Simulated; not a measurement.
# SiCN (doublet): correlated methods under varied settings at a displaced geometry (v1), part 2 of 2

Gaussian basis; the settings change from run to run. Earlier steps stand in the parts before.

## 5. CCSDT(Q)/B on UHF/6-31G

The input, in.yaml:

```yaml
crystal:
  periodic: [false, false, false]
  atoms:
    - {symbol: N, position_ang: [-0.015433, -0.009008, -1.367460]}
    - {symbol: C, position_ang: [-0.016266, -0.025151, -0.216113]}
    - {symbol: Si, position_ang: [0.031698, 0.034159, 1.583573]}
basis:
  gaussian: {orbitals: 6-31G, fitting: {mean_field: def2-universal-jkfit}}
magnetization: {spin_polarized: true, initial_magnetization: 1}
correlation: {method: ccsdt_q_b, electrons: outside_noble_gas}
accuracy: high
output: {forces: true}
```

Started as:

```bash
dft run in.yaml --threads 1 --pin off --events-out ev --progress --plain --max-ram 2393MiB
```

The log of the run:

```text
Functional definition: HF
  name "HF"
  cite "Fock, Z. Phys. 61, 126 (1930) doi:10.1007/BF01340294"
  parent pbe
  exchange = exact_x
  correlation = 0
280 factors; integrals over basis functions are off by at most 3.0e-3 eV
mean field evaluation 1: about -10367.1744 eV, gradient 2.0e1 eV
mean field evaluation 2: about -10368.5432 eV, gradient 1.9e1 eV
mean field evaluation 4: about -10370.2594 eV, gradient 1.4e0 eV
mean field evaluation 8: about -10370.3151 eV, gradient 2.5e-1 eV
mean field evaluation 16: about -10370.2595 eV, gradient 1.4e0 eV
mean field evaluation 32: about -10370.3308 eV, gradient 1.1e-4 eV
mean field evaluation 64: about -10365.6961 eV, gradient 1.9e0 eV
mean field evaluation 96: about -10370.1223 eV, gradient 1.4e0 eV
mean field evaluation 128: about -10370.3308 eV, gradient 3.7e-3 eV
mean field evaluation 160: about -10365.4539 eV, gradient 2.6e-2 eV
mean field evaluation 192: about -10367.1687 eV, gradient 3.2e-1 eV
mean field evaluation 224: about -10367.1807 eV, gradient 7.0e-2 eV
mean field evaluation 256: about -10370.3301 eV, gradient 2.0e-2 eV
mean field evaluation 288: about -10367.1800 eV, gradient 6.7e-2 eV
mean field evaluation 320: about -10365.8718 eV, gradient 2.2e-1 eV
mean field evaluation 352: about -10366.1857 eV, gradient 3.1e-1 eV
mean field evaluation 384: about -10366.2057 eV, gradient 4.1e-4 eV
mean field evaluation 416: about -10370.3308 eV, gradient 1.8e-2 eV
mean field evaluation 448: about -10365.8760 eV, gradient 5.1e-3 eV
mean field evaluation 480: about -10365.8781 eV, gradient 2.3e-3 eV
mean field evaluation 512: about -10367.1233 eV, gradient 6.2e-4 eV
mean field -10370.33084387 eV, -381.1026292496 hartree, gradient 3.1e-8 eV, S^2 0.900385; 17 other end points of the search recorded, 0 dependent functions left out
determinant -10370.33084387 eV, -381.1026292496 hartree, with singles and doubles -10376.74622036 eV, -381.3383899870 hartree
determinant -10370.33010827 eV, -381.1026022167 hartree, with singles and doubles -10376.74564635 eV, -381.3383688926 hartree
determinant -10367.18107055 eV, -380.9868772152 hartree, with singles and doubles -10374.20790846 eV, -381.2451087454 hartree
determinant -10367.18086986 eV, -380.9868698399 hartree, with singles and doubles -10374.20886999 eV, -381.2451440810 hartree
determinant -10367.12327016 eV, -380.9847530899 hartree, with singles and doubles -10374.01199728 eV, -381.2379091421 hartree
determinant -10365.45403361 eV, -380.9234097779 hartree, with singles and doubles -10371.53504138 eV, -381.1468826919 hartree
determinant -10370.33084387 eV, -381.1026292496 hartree, with singles and doubles -10376.74614512 eV, -381.3383872221 hartree
determinant -10370.33010827 eV, -381.1026022167 hartree, with singles and doubles -10376.74553840 eV, -381.3383649254 hartree
7 core orbitals not correlated: weight in the atoms' cores, before any rotation towards them, 1.000 or more for the frozen orbitals, at most 0.000 for the correlated occupied ones
reference -10370.33084387 eV, -381.1026292496 hartree; 7, 6 occupied and 17, 18 virtual orbitals, 280 factors
second order -5.80270150 eV of doubles, -0.00000000 eV of singles
cycle   1  -5.79510717 eV  change    7.6e-3 eV  update   1.2e-1
cycle   2  -6.34009307 eV  change   -5.4e-1 eV  update   5.5e-2
cycle   3  -6.64450792 eV  change   -3.0e-1 eV  update   3.6e-2
cycle   4  -6.64779186 eV  change   -3.3e-3 eV  update   1.5e-2
cycle   5  -6.64564539 eV  change    2.1e-3 eV  update   9.4e-3
cycle   6  -6.65071812 eV  change   -5.1e-3 eV  update   2.8e-3
cycle   7  -6.65183184 eV  change   -1.1e-3 eV  update   1.5e-3
cycle   8  -6.65137441 eV  change    4.6e-4 eV  update   7.9e-4
cycle   9  -6.65088025 eV  change    4.9e-4 eV  update   4.1e-4
cycle  10  -6.65105218 eV  change   -1.7e-4 eV  update   2.0e-4
cycle  11  -6.65105159 eV  change    5.9e-7 eV  update   1.2e-4
cycle  12  -6.65106093 eV  change   -9.3e-6 eV  update   8.6e-5
cycle  13  -6.65109048 eV  change   -3.0e-5 eV  update   6.0e-5
cycle  14  -6.65110965 eV  change   -1.9e-5 eV  update   4.2e-5
cycle  15  -6.65109504 eV  change    1.5e-5 eV  update   2.8e-5
cycle  16  -6.65110640 eV  change   -1.1e-5 eV  update   1.7e-5
cycle  17  -6.65110848 eV  change   -2.1e-6 eV  update   9.6e-6
cycle  18  -6.65110214 eV  change    6.3e-6 eV  update   4.8e-6
cycle  19  -6.65110438 eV  change   -2.2e-6 eV  update   2.9e-6
cycle  20  -6.65110572 eV  change   -1.3e-6 eV  update   1.9e-6
cycle  21  -6.65110517 eV  change    5.5e-7 eV  update   1.1e-6
cycle  22  -6.65110492 eV  change    2.5e-7 eV  update   4.8e-7
cycle  23  -6.65110482 eV  change    9.9e-8 eV  update   2.7e-7
cycle  24  -6.65110451 eV  change    3.1e-7 eV  update   1.6e-7
cycle  25  -6.65110453 eV  change   -2.6e-8 eV  update   9.9e-8
cycle  26  -6.65110451 eV  change    2.4e-8 eV  update   6.2e-8
cycle  27  -6.65110452 eV  change   -5.8e-9 eV  update   4.9e-8
cycle  28  -6.65110454 eV  change   -2.7e-8 eV  update   4.0e-8
cycle  29  -6.65110456 eV  change   -1.5e-8 eV  update   3.2e-8
cycle  30  -6.65110457 eV  change   -9.6e-9 eV  update   2.4e-8
cycle  31  -6.65110457 eV  change    3.6e-9 eV  update   1.5e-8
cycle  32  -6.65110456 eV  change    5.4e-9 eV  update   8.5e-9
cycle  33  -6.65110456 eV  change    1.6e-9 eV  update   4.3e-9
cycle  34  -6.65110456 eV  change  -8.4e-10 eV  update   2.4e-9
cycle  35  -6.65110456 eV  change   -1.1e-9 eV  update   1.5e-9
perturbative correction -0.04195314 eV, -0.0015417493 hartree
the calculation of the forces begins
Total energy: -10377.02390157 eV, -381.3485945832 hartree
Atom 0 at    -0.015433    -0.009008    -1.367460 Å, force    -0.013285     0.051536    -5.816674 eV/Å
Atom 1 at    -0.016266    -0.025151    -0.216113 Å, force    -0.042396    -0.115023     3.307524 eV/Å
Atom 2 at     0.031698     0.034159     1.583573 Å, force     0.055681     0.063486     2.509150 eV/Å
Dipole moment:     0.003736     0.000121     0.492245 e Å
```

It took 1.7 min on 1 thread of Arm Neoverse V1, shared host; peak memory 1.3 GiB.

From the report: ⟨S²⟩ of the determinant 0.900 (pure doublet: 0.75); correlation -6.6931 eV; T1 0.041; largest double amplitude 0.10.

## 6. CISD/def2-SVP

The input, in.yaml:

```yaml
crystal:
  periodic: [false, false, false]
  atoms:
    - {symbol: N, position_ang: [-0.015433, -0.009008, -1.367460]}
    - {symbol: C, position_ang: [-0.016266, -0.025151, -0.216113]}
    - {symbol: Si, position_ang: [0.031698, 0.034159, 1.583573]}
basis:
  gaussian: {orbitals: def2-SVP}
magnetization: {spin_polarized: false, initial_magnetization: 1}
correlation: {active_space: {ras: {orbitals: [13, 1, 32], electrons: 27, max_holes: 2, max_particles: 2}, fixed_orbitals: true}}
accuracy: high
```

Launched as before.

The log of the run:

```text
Functional definition: HF
  name "HF"
  cite "Fock, Z. Phys. 61, 126 (1930) doi:10.1007/BF01340294"
  parent pbe
  exchange = exact_x
  correlation = 0
863 factors; integrals over basis functions are off by at most 3.9e-9 eV
mean field evaluation 1: about -10364.3438 eV, gradient 2.9e1 eV
mean field evaluation 2: about -10364.3502 eV, gradient 2.9e1 eV
mean field evaluation 4: about -10367.5644 eV, gradient 3.4e0 eV
mean field evaluation 8: about -10367.6787 eV, gradient 1.5e-1 eV
mean field evaluation 16: about -10367.6777 eV, gradient 2.5e-1 eV
mean field evaluation 32: about -10367.6779 eV, gradient 4.7e-3 eV
mean field evaluation 64: about -10367.6787 eV, gradient 3.7e-2 eV
mean field evaluation 96: about -10365.1863 eV, gradient 3.0e1 eV
mean field -10367.67906719 eV, -381.0051782538 hartree, gradient 1.8e-8 eV, S^2 0.750000; 7 other end points of the search recorded, 0 dependent functions left out
reference -10367.67906719 eV, -381.0051782538 hartree; 14, 13 occupied and 32, 33 virtual orbitals, 863 factors
state -10376.61513925 eV, -381.3335728452 hartree
Total energy: -10376.61513925 eV, -381.3335728452 hartree
```

Wall time 89 s (1 thread of Arm Neoverse V1, shared host); peak memory 0.3 GiB.

From the report: 232,557 determinants.

## 7. The runs in one table

```csv
level,correlated,functions,energy (eV),time
MP2 on UHF/cc-pVDZ,all,46,-10381.6510,2.2 s
CCSD(T) on ROHF/cc-pVDZ,all,46,-10382.8624,45 s
BCCD(T) on UHF/cc-pVDZ,outside noble gas,46,-10382.5806,18 s
CCSDT(Q)/B on UHF/6-31G,outside noble gas,31,-10377.0239,1.7 min
CISD/def2-SVP,all,46,-10376.6151,89 s
```

## 8. Results

What follows sums up all 2 parts.

| quantity | value |
| --- | --- |
| runs | 5 |
| quickest | MP2 on UHF/cc-pVDZ, 2.2 s |
| slowest | CCSDT(Q)/B on UHF/6-31G, 1.7 min |

Total energies in different bases, with other cores or another treatment of relativity can't be set against each other. CCSDT(Q)/B on UHF/6-31G took 47 times as long as MP2 on UHF/cc-pVDZ; the jobs differ in more than the method.
